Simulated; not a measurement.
# C2H3FO: one species, many methods, part 1 of 2

Aim: compute C2H3FO with functionals from several rungs and with coupled cluster. The yardstick is the atomisation energy at the CCSD(T) limit.

Method: functionals in def2-TZVPP, the program's frozen cores in correlated methods; program: unnamed code, Gaussian basis.

Plan: LDA (SPW92), PBE-D4, revPBE-D4, BLYP-D4, r2SCAN-D4, B97M-V, PBE0-D4, B3LYP-D4, r2SCANh-D4, r2SCAN0-D4, HSE06-D4, BHLYP-D4, CAM-B3LYP-D4, LC-ωPBE, ωB97X-V, ωB97M-V, B2PLYP, PBE-QIDH; CCSD(T)/def2-SVP; CCSD(T)/def2-TZVPP; MP2/def2-QZVPP; extrapolation to the limit; RPA on PBE.

**The experiment to reproduce.**

CRC Handbook of Chemistry and Physics reports, for the gas of C2H3FO at 298.15 K: enthalpy of formation -442.1 kJ/mol.

How close the calculation comes is told below.

## (1) The relaxed structure

All runs share one geometry, relaxed beforehand with PBE0-D4 in a triple-zeta def2 set.

SMILES `CC(=O)F`, 7 atoms, charge 0, spin multiplicity 1.

Atoms are counted from 1 here; the program's logs count them from 0.

Bond lengths: C1–C2 1.488 Å, C1–H5 1.087 Å, C1–H6 1.092 Å, C1–H7 1.092 Å, C2–O3 1.179 Å, C2–F4 1.351 Å. Angles: C2–C1–H5 110.0°, C2–C1–H6 109.6°, C2–C1–H7 109.2°, H5–C1–H6 110.5°, H5–C1–H7 110.2°, H6–C1–H7 107.3°, C1–C2–O3 129.3°, C1–C2–F4 110.5°, O3–C2–F4 120.2°.

## (2) LDA

This LDA is Slater exchange with PW92 correlation.

in.yaml reads:

```yaml
crystal:
  periodic: [false, false, false]
  atoms:
    - {symbol: C, position_ang: [0.485238, 0.013758, 0.443693]}
    - {symbol: C, position_ang: [-0.695143, -0.033750, -0.460368]}
    - {symbol: O, position_ang: [-1.837646, -0.144559, -0.190738]}
    - {symbol: F, position_ang: [-0.308011, 0.074940, -1.750585]}
    - {symbol: H, position_ang: [0.167411, -0.106133, 1.475990]}
    - {symbol: H, position_ang: [1.189305, -0.773063, 0.166948]}
    - {symbol: H, position_ang: [0.998836, 0.968807, 0.315052]}
basis:
  gaussian: {orbitals: def2-TZVPP}
hamiltonian: {xc: lda}
output: {orbitals: {seedname: orbitals}}
```

Output:

```text
Functional definition: SPW92
  name "SPW92"
  cite "Dirac, Proc. Camb. Phil. Soc. 26, 376 (1930) doi:10.1017/S0305004100016108"
  cite "Slater, Phys. Rev. 81, 385 (1951) doi:10.1103/PhysRev.81.385"
  cite "Perdew & Wang, Phys. Rev. B 45, 13244 (1992) doi:10.1103/PhysRevB.45.13244"
  exchange = slater_x
  correlation = pw_c
844 factors; their error is unknown
mean field evaluation 1: about -6829.4593 eV, gradient 7.0e1 eV
mean field evaluation 2: about -6808.6349 eV, gradient 1.2e2 eV
mean field evaluation 4: about -6838.5773 eV, gradient 6.4e0 eV
mean field evaluation 8: about -6838.6555 eV, gradient 6.3e-2 eV
mean field evaluation 16: about -6838.6381 eV, gradient 3.7e-5 eV
mean field -6838.63814469 eV, -251.3153164219 hartree, gradient 3.7e-5 eV, S^2 0.000000; 0 other end points of the search recorded, 0 dependent functions left out
reference -6838.63817136 eV, -251.3153174021 hartree; 16, 16 occupied and 150, 150 virtual orbitals, 844 factors
Total energy: -6838.63817136 eV, -251.3153174021 hartree
```

It took 0.55 s on 2 threads, shared host.

With the free atoms at this level, -6802.673 eV in sum, the atomisation energy is 3470.1 kJ/mol. HOMO -7.46 eV, LUMO -1.82 eV.

## (3) PBE-D4 (GGA)

in.yaml: that of step 2 with these lines changed.

```diff
@@ -12,3 +12,3 @@
   gaussian: {orbitals: def2-TZVPP}
-hamiltonian: {xc: lda}
-output: {orbitals: {seedname: orbitals}}
+hamiltonian: {xc: pbe, dispersion: d4}
+output: {forces: true, orbitals: {seedname: orbitals}}
```

Output, cut to the lines that bear on the results:

```text
Functional definition: PBE
  name "PBE"
  cite "Perdew, Burke & Ernzerhof, Phys. Rev. Lett. 77, 3865 (1996) doi:10.1103/PhysRevLett.77.3865"
  parent pbe
[...]
844 factors; their error is unknown
[...]
mean field -6882.71296775 eV, -252.9350362944 hartree, gradient 7.6e-6 eV, S^2 0.000000; 0 other end points of the search recorded, 0 dependent functions left out
[...]
reference -6882.71299673 eV, -252.9350373593 hartree; 16, 16 occupied and 150, 150 virtual orbitals, 844 factors
Total energy: -6882.79838820 eV, -252.9381754381 hartree
Atom 0 at     0.485238     0.013758     0.443693 Å, force     0.031469     0.000561     0.038136 eV/Å
Atom 1 at    -0.695143    -0.033750    -0.460368 Å, force     0.713676     0.034316     0.368483 eV/Å
Atom 2 at    -1.837646    -0.144559    -0.190738 Å, force    -1.310249    -0.131546     0.352717 eV/Å
Atom 3 at    -0.308011     0.074940    -1.750585 Å, force     0.313530     0.084416    -0.933964 eV/Å
Atom 4 at     0.167411    -0.106133     1.475990 Å, force    -0.043436    -0.020701     0.215203 eV/Å
Atom 5 at     1.189305    -0.773063     0.166948 Å, force     0.164203    -0.146758    -0.033509 eV/Å
Atom 6 at     0.998836     0.968807     0.315052 Å, force     0.130809     0.179712    -0.007066 eV/Å
Dipole moment:     0.528324     0.030613     0.259751 e Å
```

Run time: 1.1 s. Hardware: 2 threads, shared host.

With the free atoms at this level, -6850.999 eV in sum, the atomisation energy is 3068.1 kJ/mol. HOMO -7.26 eV, LUMO -1.55 eV.

## (4) revPBE-D4 (GGA)

in.yaml: that of step 3 with these lines changed.

```diff
@@ -12,3 +12,3 @@
   gaussian: {orbitals: def2-TZVPP}
-hamiltonian: {xc: pbe, dispersion: d4}
-output: {forces: true, orbitals: {seedname: orbitals}}
+hamiltonian: {xc: {name: revPBE}, dispersion: d4}
+output: {orbitals: {seedname: orbitals}}
```

Output:

```text
Functional definition: revPBE
  name "revPBE"
  cite "Zhang & Yang, Phys. Rev. Lett. 80, 890 (1998) doi:10.1103/PhysRevLett.80.890"
  cite "Perdew, Burke & Ernzerhof, Phys. Rev. Lett. 77, 3865 (1996) doi:10.1103/PhysRevLett.77.3865"
  parameter kappa = 1.245
  parameter beta = 0.06672455060314922
  exchange = pbe_x(kappa = kappa, mu = beta*pi^2/3)
  correlation = pbe_c(beta = beta)
844 factors; their error is unknown
mean field evaluation 1: about -6879.6908 eV, gradient 6.7e1 eV
mean field evaluation 2: about -6860.5182 eV, gradient 1.2e2 eV
mean field evaluation 4: about -6887.9873 eV, gradient 5.7e0 eV
mean field evaluation 8: about -6888.0476 eV, gradient 5.7e-2 eV
mean field evaluation 16: about -6888.0295 eV, gradient 3.8e-5 eV
mean field -6888.02954385 eV, -253.1304168624 hartree, gradient 3.8e-5 eV, S^2 0.000000; 0 other end points of the search recorded, 0 dependent functions left out
reference -6888.02958026 eV, -253.1304182005 hartree; 16, 16 occupied and 150, 150 virtual orbitals, 844 factors
Total energy: -6888.35781608 eV, -253.1424806442 hartree
```

Wall time 0.85 s (2 threads, shared host).

With the free atoms at this level, -6857.531 eV in sum, the atomisation energy is 2974.3 kJ/mol. HOMO -7.18 eV, LUMO -1.44 eV.

## (5) BLYP-D4 (GGA)

in.yaml: that of step 4 with these lines changed.

```diff
@@ -12,3 +12,3 @@
   gaussian: {orbitals: def2-TZVPP}
-hamiltonian: {xc: {name: revPBE}, dispersion: d4}
+hamiltonian: {xc: {name: BLYP}, dispersion: d4}
 output: {orbitals: {seedname: orbitals}}
```

Output:

```text
Functional definition: BLYP
  name "BLYP"
  cite "Becke, Phys. Rev. A 38, 3098 (1988) doi:10.1103/PhysRevA.38.3098"
  cite "Lee, Yang & Parr, Phys. Rev. B 37, 785 (1988) doi:10.1103/PhysRevB.37.785"
  parameter beta = 0.0042
  parameter a = 0.04918
  parameter b = 0.132
  parameter c = 0.2533
  parameter d = 0.349
  exchange = b88_x(beta = beta)
  correlation = lyp_c(a = a, b = b, c = c, d = d)
844 factors; their error is unknown
mean field evaluation 1: about -6879.0684 eV, gradient 7.3e1 eV
mean field evaluation 2: about -6855.3631 eV, gradient 1.3e2 eV
mean field evaluation 4: about -6888.7337 eV, gradient 6.9e0 eV
mean field evaluation 8: about -6888.8183 eV, gradient 6.5e-2 eV
mean field evaluation 16: about -6888.7993 eV, gradient 3.8e-5 eV
mean field -6888.79926762 eV, -253.1587036893 hartree, gradient 3.8e-5 eV, S^2 0.000000; 0 other end points of the search recorded, 0 dependent functions left out
reference -6888.79954286 eV, -253.1587138041 hartree; 16, 16 occupied and 150, 150 virtual orbitals, 844 factors
Total energy: -6888.99797627 eV, -253.1660060972 hartree
```

Run time: 0.9 s. Hardware: 2 threads, shared host.

Atomisation energy: 2977.9 kJ/mol (free atoms -6858.134 eV, run apart). HOMO -7.18 eV, LUMO -1.46 eV.

## (6) r2SCAN-D4 (meta-GGA)

in.yaml: that of step 5 with these lines changed.

```diff
@@ -12,3 +12,3 @@
   gaussian: {orbitals: def2-TZVPP}
-hamiltonian: {xc: {name: BLYP}, dispersion: d4}
-output: {orbitals: {seedname: orbitals}}
+hamiltonian: {xc: r2scan, dispersion: d4}
+output: {forces: true, orbitals: {seedname: orbitals}}
```

Output, cut to the lines that bear on the results:

```text
Functional definition: r2SCAN
  name "r2SCAN"
  cite "Furness, Kaplan, Ning, Perdew & Sun, J. Phys. Chem. Lett. 11, 8208 (2020) doi:10.1021/acs.jpclett.0c02405"
  cite "Furness, Kaplan, Ning, Perdew & Sun, J. Phys. Chem. Lett. 11, 9248 (2020) doi:10.1021/acs.jpclett.0c03077"
  parent r2scan
[...]
844 factors; their error is unknown
[...]
mean field -6886.76581888 eV, -253.0839758263 hartree, gradient 2.0e-5 eV, S^2 0.000000; 0 other end points of the search recorded, 0 dependent functions left out
[...]
reference -6886.76582678 eV, -253.0839761168 hartree; 16, 16 occupied and 150, 150 virtual orbitals, 844 factors
Total energy: -6886.78626442 eV, -253.0847271861 hartree
Atom 0 at     0.485238     0.013758     0.443693 Å, force     0.061015     0.001802     0.053488 eV/Å
Atom 1 at    -0.695143    -0.033750    -0.460368 Å, force     0.235306    -0.001681     0.306398 eV/Å
Atom 2 at    -1.837646    -0.144559    -0.190738 Å, force    -0.469573    -0.047285     0.109991 eV/Å
Atom 3 at    -0.308011     0.074940    -1.750585 Å, force     0.158717     0.043209    -0.444925 eV/Å
Atom 4 at     0.167411    -0.106133     1.475990 Å, force     0.009473     0.005762    -0.027147 eV/Å
Atom 5 at     1.189305    -0.773063     0.166948 Å, force    -0.001619     0.024170     0.003934 eV/Å
Atom 6 at     0.998836     0.968807     0.315052 Å, force     0.006681    -0.025977    -0.001738 eV/Å
Dipole moment:     0.549150     0.031683     0.270583 e Å
```

Run time: 1.9 s. Hardware: 2 threads, shared host.

Atomisation energy: 2974.3 kJ/mol (free atoms -6855.960 eV, run apart). HOMO -7.61 eV, LUMO -1.27 eV.

## (7) B97M-V (meta-GGA)

in.yaml: that of step 6 with these lines changed.

```diff
@@ -12,3 +12,3 @@
   gaussian: {orbitals: def2-TZVPP}
-hamiltonian: {xc: r2scan, dispersion: d4}
-output: {forces: true, orbitals: {seedname: orbitals}}
+hamiltonian: {xc: {name: B97M-V}}
+output: {orbitals: {seedname: orbitals}}
```

Output, cut to the lines that bear on the results:

```text
Functional definition: B97M-V
  name "B97M-V"
  cite "Mardirossian & Head-Gordon, J. Chem. Phys. 142, 074111 (2015) doi:10.1063/1.4907719"
  cite "Becke, J. Chem. Phys. 107, 8554 (1997) doi:10.1063/1.475007"
  cite "Vydrov & Van Voorhis, J. Chem. Phys. 133, 244103 (2010) doi:10.1063/1.3521275"
  # Of w^i u^j: cxij and so on, Table III.
[...]
  gx(w, u) = cx00 + cx01*u + cx02*u^2 + (cx10 + cx11*u)*w
  gss(w, u) = css00 + css02*u^2 + css10*w + (css32*w^3 + css42*w^4)*u^2
  gos(w, u) = cos00 + cos01*u + cos03*u^3 + cos10*w + cos32*w^3*u^2
[...]
      + integral(e_c_pw_mod_opposite_spin*gos(b97_w_opposite, b97_u_opposite)) + vv10(b, c)
844 factors; their error is unknown
[...]
mean field -6888.55731549 eV, -253.1498121123 hartree, gradient 4.1e-5 eV, S^2 0.000000; 0 other end points of the search recorded, 0 dependent functions left out
reference -6888.55735697 eV, -253.1498136369 hartree; 16, 16 occupied and 150, 150 virtual orbitals, 844 factors
Total energy: -6888.55735697 eV, -253.1498136369 hartree
```

Run time: 3.1 s. Hardware: 2 threads, shared host.

Atomisation energy: 2959.6 kJ/mol (free atoms -6857.883 eV, run apart). HOMO -7.75 eV, LUMO -1.14 eV.

## (8) PBE0-D4 (hybrid)

in.yaml: that of step 7 with these lines changed.

```diff
@@ -12,3 +12,3 @@
   gaussian: {orbitals: def2-TZVPP}
-hamiltonian: {xc: {name: B97M-V}}
+hamiltonian: {xc: pbe0, dispersion: d4}
 output: {orbitals: {seedname: orbitals}}
```

Output:

```text
Functional definition: PBE0
  name "PBE0"
  cite "Adamo & Barone, J. Chem. Phys. 110, 6158 (1999) doi:10.1063/1.478522"
  cite "Perdew, Burke & Ernzerhof, Phys. Rev. Lett. 77, 3865 (1996) doi:10.1103/PhysRevLett.77.3865"
  parent pbe
  parameter a = 0.25
  parameter kappa = 0.804
  parameter beta = 0.06672455060314922
  exchange = (1 - a)*pbe_x(kappa = kappa, mu = beta*pi^2/3) + a*exact_x
  correlation = pbe_c(beta = beta)
844 factors; their error is unknown
mean field evaluation 1: about -6877.1347 eV, gradient 5.6e1 eV
mean field evaluation 2: about -6871.6912 eV, gradient 7.9e1 eV
mean field evaluation 4: about -6882.7660 eV, gradient 2.5e0 eV
mean field evaluation 8: about -6882.7891 eV, gradient 4.5e-1 eV
mean field -6882.78931827 eV, -252.9378421242 hartree, gradient 3.9e-5 eV, S^2 0.000000; 0 other end points of the search recorded, 0 dependent functions left out
reference -6882.78933947 eV, -252.9378429034 hartree; 16, 16 occupied and 150, 150 virtual orbitals, 844 factors
Total energy: -6882.85934599 eV, -252.9404155956 hartree
```

Wall time 1.1 s (2 threads, shared host); peak memory 0.29 GiB.

With the free atoms at this level, -6852.062 eV in sum, the atomisation energy is 2971.5 kJ/mol. HOMO -8.99 eV, LUMO -0.37 eV.

## (9) B3LYP-D4 (hybrid)

B3LYP here takes the VWN-RPA correlation.

in.yaml: that of step 8 with these lines changed.

```diff
@@ -12,3 +12,3 @@
   gaussian: {orbitals: def2-TZVPP}
-hamiltonian: {xc: pbe0, dispersion: d4}
-output: {orbitals: {seedname: orbitals}}
+hamiltonian: {xc: {name: B3LYP}, dispersion: d4}
+output: {forces: true, orbitals: {seedname: orbitals}}
```

Output, cut to the lines that bear on the results:

```text
Functional definition: B3LYP
  name "B3LYP"
  cite "Stephens, Devlin, Chabalowski & Frisch, J. Phys. Chem. 98, 11623 (1994) doi:10.1021/j100096a001"
  cite "Becke, Phys. Rev. A 38, 3098 (1988) doi:10.1103/PhysRevA.38.3098"
  cite "Lee, Yang & Parr, Phys. Rev. B 37, 785 (1988) doi:10.1103/PhysRevB.37.785"
  cite "Vosko, Wilk & Nusair, Can. J. Phys. 58, 1200 (1980) doi:10.1139/p80-159"
[...]
844 factors; their error is unknown
[...]
mean field -6890.22058342 eV, -253.2109360816 hartree, gradient 2.1e-5 eV, S^2 0.000000; 0 other end points of the search recorded, 0 dependent functions left out
[...]
reference -6890.22078492 eV, -253.2109434863 hartree; 16, 16 occupied and 150, 150 virtual orbitals, 844 factors
Total energy: -6890.35773189 eV, -253.2159761949 hartree
Atom 0 at     0.485238     0.013758     0.443693 Å, force     0.166705     0.010429     0.129975 eV/Å
Atom 1 at    -0.695143    -0.033750    -0.460368 Å, force     0.006534    -0.017559     0.243580 eV/Å
Atom 2 at    -1.837646    -0.144559    -0.190738 Å, force    -0.290268    -0.030419     0.071515 eV/Å
Atom 3 at    -0.308011     0.074940    -1.750585 Å, force     0.121061     0.040087    -0.450178 eV/Å
Atom 4 at     0.167411    -0.106133     1.475990 Å, force     0.030428     0.008435    -0.048089 eV/Å
Atom 5 at     1.189305    -0.773063     0.166948 Å, force    -0.023920     0.036162     0.031093 eV/Å
Atom 6 at     0.998836     0.968807     0.315052 Å, force    -0.010540    -0.047135     0.022104 eV/Å
Dipole moment:     0.549544     0.031052     0.279360 e Å
```

Wall time 1.6 s (2 threads, shared host); peak memory 0.29 GiB.

With the free atoms at this level, -6859.768 eV in sum, the atomisation energy is 2951.4 kJ/mol. HOMO -8.74 eV, LUMO -0.69 eV.

## (10) r2SCANh-D4 (hybrid)

in.yaml: that of step 9 with these lines changed.

```diff
@@ -12,3 +12,3 @@
   gaussian: {orbitals: def2-TZVPP}
-hamiltonian: {xc: {name: B3LYP}, dispersion: d4}
-output: {forces: true, orbitals: {seedname: orbitals}}
+hamiltonian: {xc: {name: r2SCANh}, dispersion: d4}
+output: {orbitals: {seedname: orbitals}}
```

Output, cut to the lines that bear on the results:

```text
Functional definition: r2SCANh
  name "r2SCANh"
  cite "Bursch, Neugebauer, Ehlert & Grimme, J. Chem. Phys. 156, 134105 (2022) doi:10.1063/5.0086040"
  cite "Furness, Kaplan, Ning, Perdew & Sun, J. Phys. Chem. Lett. 11, 8208 (2020) doi:10.1021/acs.jpclett.0c02405"
  cite "Furness, Kaplan, Ning, Perdew & Sun, J. Phys. Chem. Lett. 11, 9248 (2020) doi:10.1021/acs.jpclett.0c03077"
  parent r2scan
[...]
844 factors; their error is unknown
[...]
mean field -6886.35785858 eV, -253.0689835619 hartree, gradient 1.5e-5 eV, S^2 0.000000; 0 other end points of the search recorded, 0 dependent functions left out
reference -6886.35786583 eV, -253.0689838282 hartree; 16, 16 occupied and 150, 150 virtual orbitals, 844 factors
Total energy: -6886.37901425 eV, -253.0697610182 hartree
```

Run time: 1.9 s. Hardware: 2 threads, shared host; peak memory 0.31 GiB.

With the free atoms at this level, -6855.881 eV in sum, the atomisation energy is 2942.6 kJ/mol. HOMO -8.27 eV, LUMO -0.84 eV.

## (11) r2SCAN0-D4 (hybrid)

in.yaml: that of step 10 with these lines changed.

```diff
@@ -12,3 +12,3 @@
   gaussian: {orbitals: def2-TZVPP}
-hamiltonian: {xc: {name: r2SCANh}, dispersion: d4}
+hamiltonian: {xc: {name: r2SCAN0}, dispersion: d4}
 output: {orbitals: {seedname: orbitals}}
```

Output, cut to the lines that bear on the results:

```text
Functional definition: r2SCAN0
  name "r2SCAN0"
  cite "Bursch, Neugebauer, Ehlert & Grimme, J. Chem. Phys. 156, 134105 (2022) doi:10.1063/5.0086040"
  cite "Furness, Kaplan, Ning, Perdew & Sun, J. Phys. Chem. Lett. 11, 8208 (2020) doi:10.1021/acs.jpclett.0c02405"
  cite "Furness, Kaplan, Ning, Perdew & Sun, J. Phys. Chem. Lett. 11, 9248 (2020) doi:10.1021/acs.jpclett.0c03077"
  parent r2scan
[...]
844 factors; their error is unknown
[...]
mean field -6885.77472187 eV, -253.0475536830 hartree, gradient 4.3e-5 eV, S^2 0.000000; 0 other end points of the search recorded, 0 dependent functions left out
reference -6885.77472814 eV, -253.0475539133 hartree; 16, 16 occupied and 150, 150 virtual orbitals, 844 factors
Total energy: -6885.79795116 eV, -253.0484073435 hartree
```

Wall time 1.8 s (2 threads, shared host); peak memory 0.31 GiB.

With the free atoms at this level, -6855.773 eV in sum, the atomisation energy is 2896.9 kJ/mol. HOMO -9.26 eV, LUMO -0.20 eV.

## (12) HSE06-D4 (hybrid)

HSE06 is the plane-wave form, built on full-range PBE exchange.

in.yaml: that of step 11 with these lines changed.

```diff
@@ -12,3 +12,3 @@
   gaussian: {orbitals: def2-TZVPP}
-hamiltonian: {xc: {name: r2SCAN0}, dispersion: d4}
+hamiltonian: {xc: hse06, dispersion: d4}
 output: {orbitals: {seedname: orbitals}}
```

Output, cut to the lines that bear on the results:

```text
Functional definition: HSE06
  name "HSE06"
  cite "Heyd, Scuseria & Ernzerhof, J. Chem. Phys. 118, 8207 (2003) doi:10.1063/1.1564060"
  cite "Krukau, Vydrov, Izmaylov & Scuseria, J. Chem. Phys. 125, 224106 (2006) doi:10.1063/1.2404663"
  cite "Heyd & Scuseria, J. Chem. Phys. 120, 7274 (2004) doi:10.1063/1.1668634"
  cite "Ernzerhof & Perdew, J. Chem. Phys. 109, 3313 (1998) doi:10.1063/1.476928"
  cite "Perdew, Burke & Ernzerhof, Phys. Rev. Lett. 77, 3865 (1996) doi:10.1103/PhysRevLett.77.3865"
  parent pbe
[...]
  # The whole range is PBE's own exchange, as in plane waves. The composition of these papers is wPBEh.
[...]
844 factors; their error is unknown
78 factors; integrals over basis functions are off by at most 4.4e-7 eV
[...]
mean field -6882.47078495 eV, -252.9261362406 hartree, gradient 3.8e-5 eV, S^2 0.000000; 0 other end points of the search recorded, 0 dependent functions left out
reference -6882.47081321 eV, -252.9261372792 hartree; 16, 16 occupied and 150, 150 virtual orbitals, 844 factors
Total energy: -6882.53472325 eV, -252.9284859299 hartree
```

Wall time 1.3 s (2 threads, shared host); peak memory 0.31 GiB.

Atomisation energy: 2974.6 kJ/mol (free atoms -6851.706 eV, run apart). HOMO -8.58 eV, LUMO -0.76 eV.

## (13) BHLYP-D4 (hybrid)

in.yaml: that of step 12 with these lines changed.

```diff
@@ -12,3 +12,3 @@
   gaussian: {orbitals: def2-TZVPP}
-hamiltonian: {xc: hse06, dispersion: d4}
+hamiltonian: {xc: {name: BHLYP}, dispersion: d4}
 output: {orbitals: {seedname: orbitals}}
```

Output:

```text
Functional definition: BHLYP
  name "BHLYP"
  cite "Becke, J. Chem. Phys. 98, 1372 (1993) doi:10.1063/1.464304"
  cite "Becke, Phys. Rev. A 38, 3098 (1988) doi:10.1103/PhysRevA.38.3098"
  cite "Lee, Yang & Parr, Phys. Rev. B 37, 785 (1988) doi:10.1103/PhysRevB.37.785"
  parameter a = 0.5
  exchange = (1 - a)*b88_x + a*exact_x
  correlation = lyp_c
971 factors; their error is unknown
mean field evaluation 1: about -6882.1421 eV, gradient 5.1e1 eV
mean field evaluation 2: about -6881.1552 eV, gradient 5.9e1 eV
mean field evaluation 4: about -6886.6881 eV, gradient 1.9e0 eV
mean field evaluation 8: about -6886.6946 eV, gradient 5.9e-2 eV
mean field evaluation 16: about -6886.7397 eV, gradient 8.0e-5 eV
mean field -6886.73971081 eV, -253.0830163726 hartree, gradient 8.0e-5 eV, S^2 0.000000; 0 other end points of the search recorded, 0 dependent functions left out
reference -6886.73984588 eV, -253.0830213363 hartree; 16, 16 occupied and 150, 150 virtual orbitals, 971 factors
Total energy: -6886.82982451 eV, -253.0863279900 hartree
```

Wall time 1.2 s (2 threads, shared host); peak memory 0.31 GiB.

With the free atoms at this level, -6857.621 eV in sum, the atomisation energy is 2818.3 kJ/mol. HOMO -10.70 eV, LUMO 0.89 eV.

## (14) CAM-B3LYP-D4 (range-separated)

in.yaml: that of step 13 with these lines changed.

```diff
@@ -12,3 +12,3 @@
   gaussian: {orbitals: def2-TZVPP}
-hamiltonian: {xc: {name: BHLYP}, dispersion: d4}
+hamiltonian: {xc: {name: CAM-B3LYP}, dispersion: d4}
 output: {orbitals: {seedname: orbitals}}
```

Output, cut to the lines that bear on the results:

```text
Functional definition: CAM-B3LYP
  name "CAM-B3LYP"
  cite "Yanai, Tew & Handy, Chem. Phys. Lett. 393, 51 (2004) doi:10.1016/j.cplett.2004.06.011"
  cite "Iikura, Tsuneda, Yanai & Hirao, J. Chem. Phys. 115, 3540 (2001) doi:10.1063/1.1383587"
  cite "Becke, Phys. Rev. A 38, 3098 (1988) doi:10.1103/PhysRevA.38.3098"
  cite "Lee, Yang & Parr, Phys. Rev. B 37, 785 (1988) doi:10.1103/PhysRevB.37.785"
  cite "Vosko, Wilk & Nusair, Can. J. Phys. 58, 1200 (1980) doi:10.1139/p80-159"
[...]
  # Exact exchange under (alpha + beta erf(omega r))/r, Becke's under what is left of 1/r.
[...]
844 factors; their error is unknown
198 factors; integrals over basis functions are off by at most 1.1e-5 eV
[...]
mean field -6887.73815286 eV, -253.1197084411 hartree, gradient 4.6e-5 eV, S^2 0.000000; 0 other end points of the search recorded, 0 dependent functions left out
reference -6887.73825124 eV, -253.1197120565 hartree; 16, 16 occupied and 150, 150 virtual orbitals, 844 factors
Total energy: -6887.80697238 eV, -253.1222375116 hartree
```

Wall time 1.4 s (2 threads, shared host); peak memory 0.33 GiB.

With the free atoms at this level, -6857.013 eV in sum, the atomisation energy is 2971.2 kJ/mol. HOMO -10.52 eV, LUMO 0.84 eV.

(Continued in part 2 of 2.)

Hardware used for the timed runs behind this: 4 threads of Intel Xeon Platinum 8259CL. The machines were shared with other jobs. The program was a development build.
